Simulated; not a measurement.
System: rock-salt SrS. Method: PBEsol (plane waves, PAW).

Settings: plane-wave cutoff 520 eV, 10×10×10 k mesh, Fermi–Dirac smearing 0.01 eV, scalar-relativistic PAW data made under PBE.

Equation-of-state points:

```
V (Å³/atom)  E − E_lowest (meV/atom)
-----------  -----------------------
24.995                         17.77
25.527                          7.61
26.059                          1.84
26.591                          0.00
27.123                          1.70
27.655                          6.58
28.186                         14.32
```

What bulk modulus B0 and pressure derivative B′ does a third-order Birch–Murnaghan fit give?

V0 = 26.592 Å³/atom, B0 = 53.2 GPa, B′ = 4.3 (fit to the energies at full precision).

Measured, for comparison: equilibrium volume per atom 27.32 Å³/atom (temperature not stated, no zero-point or thermal correction; as tabulated in Roshan et al. (2021), arXiv:2110.13857). Computed less measured: equilibrium volume per atom -2.7 %.

The computed numbers hold no vibrational or temperature effects.

The program is a code for electronic structure.
